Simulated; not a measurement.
# SiNH (singlet): one geometry, many settings at a displaced geometry (v2)

What do other methods and options give for SiNH (singlet) at this geometry, and how long do they take?

The runs use an electronic-structure code, Gaussian basis; the settings change from run to run.

11 further runs of the same task are left out: 3 for a known fault of the program, 2 that didn't finish, 6 set aside as unsound or not needed.

**1. The system**

The geometry is a PBE0/def2-TZVP stationary point (not a proven minimum) with its atoms shifted at random (size 0.100 Å).

3 atoms, charge 0, spin multiplicity 1.

Atoms are counted from 1 here; the program's logs count them from 0.

Bond lengths: Si1–N2 1.554 Å, Si1–H3 1.493 Å. Angles: N2–Si1–H3 170.5°.

**2. CASCI(2,3)/6-31G**

in.yaml reads:

```yaml
crystal:
  periodic: [false, false, false]
  atoms:
    - {symbol: Si, position_ang: [0.084376, 0.005225, 0.018259]}
    - {symbol: N, position_ang: [-0.080498, 0.013599, -1.527083]}
    - {symbol: H, position_ang: [-0.003878, -0.018825, 1.508824]}
basis:
  gaussian: {orbitals: 6-31G}
hamiltonian: {pseudopotentials: {relativity: scalar}}
correlation: {active_space: {window: {electrons: 2, orbitals: 3}, fixed_orbitals: true}}
```

The run is started by

```console
$ dft run in.yaml --threads 1 --pin off --events-out ev --progress --plain --max-ram 2393MiB
```

Log:

```text
Functional definition: HF
  name "HF"
  cite "Fock, Z. Phys. 61, 126 (1930) doi:10.1007/BF01340294"
  parent pbe
  exchange = exact_x
  correlation = 0
307 factors; integrals over basis functions are off by at most 1.6e-4 eV
mean field evaluation 1: about -9361.4773 eV, gradient 5.0e1 eV
mean field evaluation 2: about -9361.4801 eV, gradient 5.0e1 eV
mean field evaluation 4: about -9368.5396 eV, gradient 3.2e0 eV
mean field evaluation 8: about -9368.6411 eV, gradient 1.6e-1 eV
mean field -9368.64147135 eV, -344.2912237788 hartree, gradient 2.3e-6 eV, S^2 0.000000; 0 other end points of the search recorded, 0 dependent functions left out
reference -9368.64147135 eV, -344.2912237788 hartree; 11, 11 occupied and 13, 13 virtual orbitals, 307 factors
state -9368.78803078 eV, -344.2966097385 hartree
Total energy: -9368.78803078 eV, -344.2966097385 hartree
Relativity: scalar
```

Wall time 0.15 s (1 thread of Arm Neoverse V1, shared host).

From the report: 5 determinants; active occupations 1.98, 0.02, 0.00.

**3. BCCD(T) on UHF/cc-pVDZ**

in.yaml reads:

```yaml
crystal:
  periodic: [false, false, false]
  atoms:
    - {symbol: Si, position_ang: [0.084376, 0.005225, 0.018259]}
    - {symbol: N, position_ang: [-0.080498, 0.013599, -1.527083]}
    - {symbol: H, position_ang: [-0.003878, -0.018825, 1.508824]}
basis:
  gaussian: {orbitals: cc-pVDZ}
magnetization: {spin_polarized: true, initial_magnetization: 0}
correlation: {method: bccd_t, electrons: outside_noble_gas, diis_vectors: 1}
scf: {omitted_lower_state_checks: [cluster_reference]}
output: {forces: true}
```

The command is unchanged.

Log:

```text
Functional definition: HF
  name "HF"
  cite "Fock, Z. Phys. 61, 126 (1930) doi:10.1007/BF01340294"
  parent pbe
  exchange = exact_x
  correlation = 0
these checks for a lower state are left out or cut short: cluster_reference
363 factors; integrals over basis functions are off by at most 1.2e-3 eV
mean field evaluation 1: about -9348.4132 eV, gradient 3.5e1 eV
mean field evaluation 2: about -9348.4169 eV, gradient 3.5e1 eV
mean field evaluation 4: about -9355.1176 eV, gradient 2.8e0 eV
mean field evaluation 8: about -9355.2448 eV, gradient 1.8e-1 eV
mean field evaluation 16: about -9355.2820 eV, gradient 6.0e-1 eV
mean field evaluation 32: about -9355.4077 eV, gradient 7.0e-1 eV
mean field evaluation 64: about -9355.8474 eV, gradient 8.5e-1 eV
mean field evaluation 96: about -9351.0669 eV, gradient 6.2e0 eV
mean field evaluation 128: about -9355.2461 eV, gradient 2.3e-6 eV
mean field -9355.89006442 eV, -343.8226182173 hartree, gradient 1.6e-6 eV, S^2 1.011624; 12 other end points of the search recorded, 0 dependent functions left out
6 core orbitals not correlated: weight in the atoms' cores, before any rotation towards them, 1.000 or more for the frozen orbitals, at most 0.000 for the correlated occupied ones
reference -9355.89006442 eV, -343.8226182173 hartree; 5, 5 occupied and 26, 26 virtual orbitals, 363 factors
second order -5.75063980 eV of doubles, -0.00000000 eV of singles
cycle   1  -6.26675203 eV  change   -5.2e-1 eV  update   1.4e-1
cycle   2  -6.87951313 eV  change   -6.1e-1 eV  update   7.9e-2
cycle   3  -6.87642906 eV  change    3.1e-3 eV  update   7.4e-2
cycle   4  -7.22555817 eV  change   -3.5e-1 eV  update   6.1e-2
cycle   5  -7.30141183 eV  change   -7.6e-2 eV  update   5.1e-2
cycle   6  -7.41054566 eV  change   -1.1e-1 eV  update   3.4e-2
cycle   7  -7.35578825 eV  change    5.5e-2 eV  update   2.6e-2
cycle   8  -7.37798470 eV  change   -2.2e-2 eV  update   2.1e-2
cycle   9  -7.36978837 eV  change    8.2e-3 eV  update   1.8e-2
cycle  10  -7.37709870 eV  change   -7.3e-3 eV  update   1.6e-2
cycle  11  -7.37487084 eV  change    2.2e-3 eV  update   1.4e-2
cycle  12  -7.38160652 eV  change   -6.7e-3 eV  update   1.3e-2
cycle  13  -7.37784332 eV  change    3.8e-3 eV  update   1.1e-2
cycle  14  -7.38054222 eV  change   -2.7e-3 eV  update   9.8e-3
cycle  15  -7.37846141 eV  change    2.1e-3 eV  update   8.8e-3
cycle  16  -7.38125990 eV  change   -2.8e-3 eV  update   7.9e-3
cycle  17  -7.37775505 eV  change    3.5e-3 eV  update   6.6e-3
cycle  18  -7.37922432 eV  change   -1.5e-3 eV  update   6.0e-3
cycle  19  -7.37742280 eV  change    1.8e-3 eV  update   5.4e-3
cycle  20  -7.37822614 eV  change   -8.0e-4 eV  update   4.9e-3
cycle  21  -7.37547723 eV  change    2.7e-3 eV  update   4.2e-3
cycle  22  -7.37650516 eV  change   -1.0e-3 eV  update   3.7e-3
cycle  23  -7.37509368 eV  change    1.4e-3 eV  update   3.3e-3
cycle  24  -7.37534000 eV  change   -2.5e-4 eV  update   3.1e-3
cycle  25  -7.37349652 eV  change    1.8e-3 eV  update   2.7e-3
cycle  26  -7.37406736 eV  change   -5.7e-4 eV  update   2.4e-3
cycle  27  -7.37287676 eV  change    1.2e-3 eV  update   2.1e-3
cycle  28  -7.37308263 eV  change   -2.1e-4 eV  update   1.9e-3
cycle  29  -7.37206743 eV  change    1.0e-3 eV  update   1.7e-3
cycle  30  -7.37223330 eV  change   -1.7e-4 eV  update   1.6e-3
cycle  31  -7.37124499 eV  change    9.9e-4 eV  update   1.3e-3
cycle  32  -7.37148429 eV  change   -2.4e-4 eV  update   1.2e-3
cycle  33  -7.37094011 eV  change    5.4e-4 eV  update   1.1e-3
cycle  34  -7.37095557 eV  change   -1.5e-5 eV  update   1.0e-3
cycle  35  -7.37022408 eV  change    7.3e-4 eV  update   8.6e-4
cycle  36  -7.37042465 eV  change   -2.0e-4 eV  update   7.7e-4
cycle  37  -7.37006068 eV  change    3.6e-4 eV  update   6.8e-4
cycle  38  -7.37008091 eV  change   -2.0e-5 eV  update   6.3e-4
cycle  39  -7.36963720 eV  change    4.4e-4 eV  update   5.6e-4
cycle  40  -7.36973004 eV  change   -9.3e-5 eV  update   5.0e-4
cycle  41  -7.36944254 eV  change    2.9e-4 eV  update   4.3e-4
cycle  42  -7.36948439 eV  change   -4.2e-5 eV  update   4.0e-4
cycle  43  -7.36926252 eV  change    2.2e-4 eV  update   3.6e-4
cycle  44  -7.36927617 eV  change   -1.4e-5 eV  update   3.3e-4
cycle  45  -7.36904591 eV  change    2.3e-4 eV  update   2.8e-4
cycle  46  -7.36910036 eV  change   -5.4e-5 eV  update   2.5e-4
cycle  47  -7.36898116 eV  change    1.2e-4 eV  update   2.3e-4
cycle  48  -7.36897931 eV  change    1.9e-6 eV  update   2.1e-4
cycle  49  -7.36881726 eV  change    1.6e-4 eV  update   1.8e-4
cycle  50  -7.36885835 eV  change   -4.1e-5 eV  update   1.6e-4
cycle  51  -7.36877589 eV  change    8.2e-5 eV  update   1.4e-4
cycle  52  -7.36878092 eV  change   -5.0e-6 eV  update   1.3e-4
cycle  53  -7.36868996 eV  change    9.1e-5 eV  update   1.2e-4
cycle  54  -7.36870370 eV  change   -1.4e-5 eV  update   1.1e-4
cycle  55  -7.36863886 eV  change    6.5e-5 eV  update   9.1e-5
cycle  56  -7.36864931 eV  change   -1.0e-5 eV  update   8.4e-5
cycle  57  -7.36860438 eV  change    4.5e-5 eV  update   7.6e-5
cycle  58  -7.36860515 eV  change   -7.7e-7 eV  update   6.9e-5
cycle  59  -7.36855436 eV  change    5.1e-5 eV  update   5.9e-5
cycle  60  -7.36856664 eV  change   -1.2e-5 eV  update   5.3e-5
cycle  61  -7.36854139 eV  change    2.5e-5 eV  update   4.8e-5
cycle  62  -7.36854091 eV  change    4.8e-7 eV  update   4.4e-5
cycle  63  -7.36850676 eV  change    3.4e-5 eV  update   3.9e-5
cycle  64  -7.36851433 eV  change   -7.6e-6 eV  update   3.5e-5
cycle  65  -7.36849634 eV  change    1.8e-5 eV  update   3.0e-5
cycle  66  -7.36849770 eV  change   -1.4e-6 eV  update   2.8e-5
cycle  67  -7.36847934 eV  change    1.8e-5 eV  update   2.5e-5
cycle  68  -7.36848183 eV  change   -2.5e-6 eV  update   2.3e-5
cycle  69  -7.36846675 eV  change    1.5e-5 eV  update   1.9e-5
cycle  70  -7.36846996 eV  change   -3.2e-6 eV  update   1.8e-5
cycle  71  -7.36846063 eV  change    9.3e-6 eV  update   1.6e-5
cycle  72  -7.36846061 eV  change    2.3e-8 eV  update   1.5e-5
cycle  73  -7.36844945 eV  change    1.1e-5 eV  update   1.3e-5
cycle  74  -7.36845243 eV  change   -3.0e-6 eV  update   1.1e-5
cycle  75  -7.36844662 eV  change    5.8e-6 eV  update   1.0e-5
cycle  76  -7.36844674 eV  change   -1.2e-7 eV  update   9.4e-6
cycle  77  -7.36843967 eV  change    7.1e-6 eV  update   8.3e-6
cycle  78  -7.36844203 eV  change   -2.4e-6 eV  update   7.4e-6
cycle  79  -7.36843733 eV  change    4.7e-6 eV  update   6.4e-6
cycle  80  -7.36843792 eV  change   -5.9e-7 eV  update   5.9e-6
cycle  81  -7.36843413 eV  change    3.8e-6 eV  update   5.3e-6
cycle  82  -7.36843512 eV  change   -1.0e-6 eV  update   4.8e-6
cycle  83  -7.36843127 eV  change    3.9e-6 eV  update   4.1e-6
cycle  84  -7.36843218 eV  change   -9.2e-7 eV  update   3.7e-6
cycle  85  -7.36843020 eV  change    2.0e-6 eV  update   3.4e-6
cycle  86  -7.36842984 eV  change    3.5e-7 eV  update   3.1e-6
cycle  87  -7.36842758 eV  change    2.3e-6 eV  update   2.6e-6
cycle  88  -7.36842808 eV  change   -5.0e-7 eV  update   2.3e-6
cycle  89  -7.36842744 eV  change    6.4e-7 eV  update   2.1e-6
cycle  90  -7.36842654 eV  change    9.0e-7 eV  update   1.9e-6
cycle  91  -7.36842575 eV  change    7.9e-7 eV  update   1.7e-6
cycle  92  -7.36842547 eV  change    2.9e-7 eV  update   1.5e-6
cycle  93  -7.36842468 eV  change    7.9e-7 eV  update   1.3e-6
cycle  94  -7.36842494 eV  change   -2.6e-7 eV  update   1.1e-6
cycle   1  -7.36842432 eV  update   9.7e-7
cycle   2  -7.36842378 eV  change    5.4e-7 eV  update   8.6e-7
cycle   3  -7.36842375 eV  change    2.6e-8 eV  update   7.8e-7
cycle   4  -7.36842326 eV  change    4.9e-7 eV  update   6.6e-7
perturbative correction -0.60718893 eV, -0.0223137815 hartree
the calculation of the forces begins
Total energy: -9363.86567660 eV, -344.1157165591 hartree
Atom 0 at     0.084376     0.005225     0.018259 Å, force     0.184307    -0.022248     2.774309 eV/Å
Atom 1 at    -0.080498     0.013599    -1.527083 Å, force    -0.241336     0.018651    -2.781403 eV/Å
Atom 2 at    -0.003878    -0.018825     1.508824 Å, force     0.057030     0.003596     0.007094 eV/Å
Dipole moment:     0.052629    -0.006027     0.765705 e Å
Checks for a lower state left out: cluster_reference
```

Run time: 5.5 s. Hardware: 1 thread of Arm Neoverse V1, shared host.

From the report: ⟨S²⟩ of the determinant 1.012 (pure singlet: 0.00); correlation -7.9756 eV; largest double amplitude 0.12. The determinant is far from a pure spin state, so its energy mixes those of several spin states (harmless only where they are near-degenerate, as at dissociation).

**4. CCSD on RHF/def2-TZVP**

in.yaml reads:

```yaml
crystal:
  periodic: [false, false, false]
  atoms:
    - {symbol: Si, position_ang: [0.084376, 0.005225, 0.018259]}
    - {symbol: N, position_ang: [-0.080498, 0.013599, -1.527083]}
    - {symbol: H, position_ang: [-0.003878, -0.018825, 1.508824]}
basis:
  gaussian: {orbitals: def2-TZVP}
magnetization: {spin_polarized: false}
correlation: {method: ccsd, electrons: all}
output: {forces: true}
```

Same command.

Log:

```text
Functional definition: HF
  name "HF"
  cite "Fock, Z. Phys. 61, 126 (1930) doi:10.1007/BF01340294"
  parent pbe
  exchange = exact_x
  correlation = 0
465 factors; integrals over basis functions are off by at most 1.3e-3 eV
mean field evaluation 1: about -9348.6374 eV, gradient 5.3e1 eV
mean field evaluation 2: about -9348.6473 eV, gradient 5.3e1 eV
mean field evaluation 4: about -9355.8816 eV, gradient 5.6e0 eV
mean field evaluation 8: about -9356.0525 eV, gradient 3.0e-1 eV
mean field evaluation 16: about -9356.0545 eV, gradient 3.7e-6 eV
mean field evaluation 32: about -9356.0373 eV, gradient 1.1e0 eV
mean field evaluation 64: about -9347.4090 eV, gradient 1.4e-2 eV
mean field -9356.05448122 eV, -343.8286604234 hartree, gradient 3.7e-6 eV, S^2 0.000000; 1 other end points of the search recorded, 0 dependent functions left out; unrestricted orbitals would lower it
reference -9356.05448122 eV, -343.8286604234 hartree; 11, 11 occupied and 63, 63 virtual orbitals, 465 factors
second order -12.75778716 eV of doubles, -0.00000000 eV of singles
cycle   1  -11.82304951 eV  change    9.3e-1 eV  update   1.8e-1
cycle   2  -12.43326691 eV  change   -6.1e-1 eV  update   8.9e-2
cycle   3  -12.60275430 eV  change   -1.7e-1 eV  update   3.3e-2
cycle   4  -12.60834621 eV  change   -5.6e-3 eV  update   1.2e-2
cycle   5  -12.61521968 eV  change   -6.9e-3 eV  update   4.4e-3
cycle   6  -12.61742425 eV  change   -2.2e-3 eV  update   1.6e-3
cycle   7  -12.61699853 eV  change    4.3e-4 eV  update   8.5e-4
cycle   8  -12.61760986 eV  change   -6.1e-4 eV  update   3.8e-4
cycle   9  -12.61753879 eV  change    7.1e-5 eV  update   2.0e-4
cycle  10  -12.61724455 eV  change    2.9e-4 eV  update   7.0e-5
cycle  11  -12.61721948 eV  change    2.5e-5 eV  update   2.8e-5
cycle  12  -12.61723242 eV  change   -1.3e-5 eV  update   1.4e-5
cycle  13  -12.61723303 eV  change   -6.1e-7 eV  update   6.2e-6
cycle  14  -12.61723905 eV  change   -6.0e-6 eV  update   2.4e-6
cycle  15  -12.61723854 eV  change    5.1e-7 eV  update   9.4e-7
WARN: the results are in doubt because among natural orbitals full CI differs from the method by -0.144 eV
the calculation of the forces begins
Total energy: -9368.67171976 eV, -344.2923353875 hartree
Atom 0 at     0.084376     0.005225     0.018259 Å, force     0.017456    -0.008292     0.765207 eV/Å
Atom 1 at    -0.080498     0.013599    -1.527083 Å, force    -0.044357     0.003740    -0.536584 eV/Å
Atom 2 at    -0.003878    -0.018825     1.508824 Å, force     0.026901     0.004552    -0.228623 eV/Å
Dipole moment:     0.062826    -0.007663     0.952137 e Å
In doubt: among natural orbitals full CI differs from the method by -0.144 eV
```

Wall time 8.5 s (1 thread of Arm Neoverse V1, shared host).

From the report: correlation -12.6172 eV; T1 0.022; largest double amplitude 0.10. The program marks this result as in doubt; its last lines say why.

**5. BCCD/def2-TZVP**

Edit in.yaml of step 4 so:

```diff
@@ -9,3 +9,3 @@
 magnetization: {spin_polarized: false}
-correlation: {method: ccsd, electrons: all}
-output: {forces: true}
+hamiltonian: {xc: {name: r2SCAN}}
+correlation: {method: bccd, electrons: outside_noble_gas}
```

The command is unchanged.

Log:

```text
Functional definition: r2SCAN
  name "r2SCAN"
  cite "Furness, Kaplan, Ning, Perdew & Sun, J. Phys. Chem. Lett. 11, 8208 (2020) doi:10.1021/acs.jpclett.0c02405"
  cite "Furness, Kaplan, Ning, Perdew & Sun, J. Phys. Chem. Lett. 11, 9248 (2020) doi:10.1021/acs.jpclett.0c03077"
  parent r2scan
  parameter k0 = 0.174
  parameter k1 = 0.065
  parameter a1 = 4.9479
  exchange = r2scan_x(k0 = k0, k1 = k1, a1 = a1)
  correlation = r2scan_c
465 factors; integrals over basis functions are off by at most 1.3e-3 eV
mean field evaluation 1: about -9360.8999 eV, gradient 8.7e1 eV
mean field evaluation 2: about -9360.8908 eV, gradient 8.7e1 eV
mean field evaluation 4: about -9374.9066 eV, gradient 3.2e1 eV
mean field evaluation 8: about -9379.3270 eV, gradient 1.2e0 eV
mean field evaluation 16: about -9379.3306 eV, gradient 8.2e-5 eV
mean field evaluation 32: about -9329.5741 eV, gradient 3.8e1 eV
mean field -9379.33055589 eV, -344.6840403904 hartree, gradient 1.8e-6 eV, S^2 0.000000; 0 other end points of the search recorded, 0 dependent functions left out
6 core orbitals not correlated: weight in the atoms' cores, before any rotation towards them, 1.000 or more for the frozen orbitals, at most 0.000 for the correlated occupied ones
reference -9355.47780762 eV, -343.8074680595 hartree; 5, 5 occupied and 63, 63 virtual orbitals, 465 factors
second order -10.35587560 eV of doubles, -0.38809970 eV of singles
cycle   1  -8.56029402 eV  change     2.2e0 eV  update   2.3e-1
cycle   2  -9.39442656 eV  change   -8.3e-1 eV  update   1.8e-1
cycle   3  -9.60110387 eV  change   -2.1e-1 eV  update   4.2e-2
cycle   4  -9.66241907 eV  change   -6.1e-2 eV  update   1.4e-2
cycle   5  -9.67265233 eV  change   -1.0e-2 eV  update   5.7e-3
cycle   6  -9.68091530 eV  change   -8.3e-3 eV  update   2.1e-3
cycle   7  -9.68144194 eV  change   -5.3e-4 eV  update   8.1e-4
cycle   8  -9.68094306 eV  change    5.0e-4 eV  update   2.7e-4
cycle   9  -9.68124182 eV  change   -3.0e-4 eV  update   1.7e-4
cycle  10  -9.68127941 eV  change   -3.8e-5 eV  update   7.5e-5
cycle  11  -9.68116528 eV  change    1.1e-4 eV  update   3.2e-5
cycle  12  -9.68119352 eV  change   -2.8e-5 eV  update   1.0e-5
cycle  13  -9.68120580 eV  change   -1.2e-5 eV  update   3.5e-6
WARN: the results are in doubt because among natural orbitals full CI differs from the method by -0.163 eV
Total energy: -9365.15901342 eV, -344.1632458104 hartree
In doubt: among natural orbitals full CI differs from the method by -0.163 eV
```

Wall time 4.2 s (1 thread of Arm Neoverse V1, shared host).

From the report: correlation -9.6812 eV; largest double amplitude 0.10. The program marks this result as in doubt; its last lines say why.

**6. CCSD/aug-cc-pVDZ**

Edit in.yaml of step 5 so:

```diff
@@ -7,5 +7,6 @@
 basis:
-  gaussian: {orbitals: def2-TZVP}
+  gaussian: {orbitals: aug-cc-pVDZ}
 magnetization: {spin_polarized: false}
-hamiltonian: {xc: {name: r2SCAN}}
-correlation: {method: bccd, electrons: outside_noble_gas}
+hamiltonian: {xc: {name: PBE0}, pseudopotentials: {relativity: none}}
+correlation: {method: ccsd, electrons: outside_noble_gas}
+output: {forces: true}
```

Same command.

Log:

```text
Functional definition: PBE0
  name "PBE0"
  cite "Adamo & Barone, J. Chem. Phys. 110, 6158 (1999) doi:10.1063/1.478522"
  cite "Perdew, Burke & Ernzerhof, Phys. Rev. Lett. 77, 3865 (1996) doi:10.1103/PhysRevLett.77.3865"
  parent pbe
  parameter a = 0.25
  parameter kappa = 0.804
  parameter beta = 0.06672455060314922
  exchange = (1 - a)*pbe_x(kappa = kappa, mu = beta*pi^2/3) + a*exact_x
  correlation = pbe_c(beta = beta)
593 factors; integrals over basis functions are off by at most 8.8e-4 eV
mean field evaluation 1: about -9358.8145 eV, gradient 7.9e1 eV
mean field evaluation 2: about -9358.8120 eV, gradient 7.9e1 eV
mean field evaluation 4: about -9370.9824 eV, gradient 3.2e1 eV
mean field evaluation 8: about -9374.9730 eV, gradient 4.3e-1 eV
mean field evaluation 16: about -9374.9737 eV, gradient 5.3e-5 eV
mean field evaluation 32: about -9340.6869 eV, gradient 3.9e1 eV
mean field -9374.97368201 eV, -344.5239282286 hartree, gradient 1.5e-6 eV, S^2 0.000000; 0 other end points of the search recorded, 0 dependent functions left out
6 core orbitals not correlated: weight in the atoms' cores, before any rotation towards them, 1.000 or more for the frozen orbitals, at most 0.000 for the correlated occupied ones
reference -9355.04443531 eV, -343.7915419206 hartree; 5, 5 occupied and 48, 48 virtual orbitals, 593 factors
second order -9.14512613 eV of doubles, -0.26453434 eV of singles
cycle   1  -7.64293410 eV  change     1.7e0 eV  update   2.2e-1
cycle   2  -8.40639907 eV  change   -7.6e-1 eV  update   1.3e-1
cycle   3  -8.55464279 eV  change   -1.5e-1 eV  update   2.5e-2
cycle   4  -8.58897139 eV  change   -3.4e-2 eV  update   1.2e-2
cycle   5  -8.60515630 eV  change   -1.6e-2 eV  update   4.2e-3
cycle   6  -8.60655638 eV  change   -1.4e-3 eV  update   1.3e-3
cycle   7  -8.60553638 eV  change    1.0e-3 eV  update   4.3e-4
cycle   8  -8.60582652 eV  change   -2.9e-4 eV  update   1.8e-4
cycle   9  -8.60617327 eV  change   -3.5e-4 eV  update   7.1e-5
cycle  10  -8.60607351 eV  change    1.0e-4 eV  update   3.9e-5
cycle  11  -8.60604883 eV  change    2.5e-5 eV  update   1.7e-5
cycle  12  -8.60606126 eV  change   -1.2e-5 eV  update   5.9e-6
cycle  13  -8.60606404 eV  change   -2.8e-6 eV  update   2.6e-6
WARN: the results are in doubt because among natural orbitals full CI differs from the method by -0.152 eV
the calculation of the forces begins
Total energy: -9363.65049935 eV, -344.1078089408 hartree
Atom 0 at     0.084376     0.005225     0.018259 Å, force     0.157953    -0.016934     2.204382 eV/Å
Atom 1 at    -0.080498     0.013599    -1.527083 Å, force    -0.195277     0.013553    -2.125535 eV/Å
Atom 2 at    -0.003878    -0.018825     1.508824 Å, force     0.037323     0.003381    -0.078848 eV/Å
Dipole moment:     0.064215    -0.007625     0.956343 e Å
In doubt: among natural orbitals full CI differs from the method by -0.152 eV
```

Wall time 3.8 s (1 thread of Arm Neoverse V1, shared host).

From the report: correlation -8.6061 eV; T1 0.010; largest double amplitude 0.06. The orbitals are Kohn-Sham ones, so correlation energy and T1 don't compare with those on Hartree-Fock orbitals. Mind the lines of doubt at the end of the log.

**7. The runs in one table**

 † marks a result that the program doubts.

```csv
level,correlated,functions,energy (eV),time
"CASCI(2,3)/6-31G (relativity set)",,24,-9368.7880,0.15 s
BCCD(T) on UHF/cc-pVDZ,outside noble gas,37,-9363.8657,5.5 s
CCSD on RHF/def2-TZVP †,all,74,-9368.6717,8.5 s
BCCD/def2-TZVP (on r2SCAN orbitals) †,outside noble gas,74,-9365.1590,4.2 s
CCSD/aug-cc-pVDZ (on PBE0 orbitals) †,outside noble gas,59,-9363.6505,3.8 s
```

**8. Outcome**

| quantity | value |
| --- | --- |
| runs | 5 |
| quickest | CASCI(2,3)/6-31G (relativity set), 0.15 s |
| slowest | CCSD on RHF/def2-TZVP †, 8.5 s |

**Reading.** Total energies in different bases, with other cores or another treatment of relativity can't be set against each other. CCSD on RHF/def2-TZVP † took 57 times as long as CASCI(2,3)/6-31G (relativity set); the jobs differ in more than the method.
